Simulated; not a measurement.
Computed properties of Cs

Cs (bcc (W type), space group No. 229), a = b = c = 6.2670 Å, α = β = γ = 90.00°; the cell used has 1 atom.

Space group Im-3m (No. 229), bcc (W type); conventional cell a = 6.2670 Å, b = 6.2670 Å, c = 6.2670 Å, α = 90.00°, β = 90.00°, γ = 90.00°.

Method: DFT-r²SCAN with PAW potentials. Structure relaxed to zero pressure with the same functional. Other levels are named where they apply.

**Cell and energy**

| Property | Result |
|---|---|
| Volume per atom | 123.07 Å³ |
| Density | 1.79 g/cm³ |

**Electronic structure**

| Quantity | Result |
|---|---|
| Electronic character | metallic (no gap) |
| Density of states at the Fermi level | 1.2 states/eV per atom (mean over ±0.08 eV) |

Measured values beside these (the calculation is for a static lattice, so differences also hold thermal and zero-point effects unless the basis says static lattice):

```tsv
quantity	measured	r²SCAN	basis and source
a (Å)	6.039	6.267	static lattice; 0 K; as given in Gábor I. Csonka, John P. Perdew, Adrienn Ruzsinszky et al., Physical Review B (2009), arXiv:0903.4037
```

The r²SCAN relaxation kept the symmetry of its start. Scalar-relativistic: spin–orbit coupling is off unless named, which matters more the heavier the elements.

Potentials: the earlier of the program's two PAW sets. The files were generated under PBE; for other functionals the program regenerates the frozen cores, and for LDA and PBEsol the local potential too.
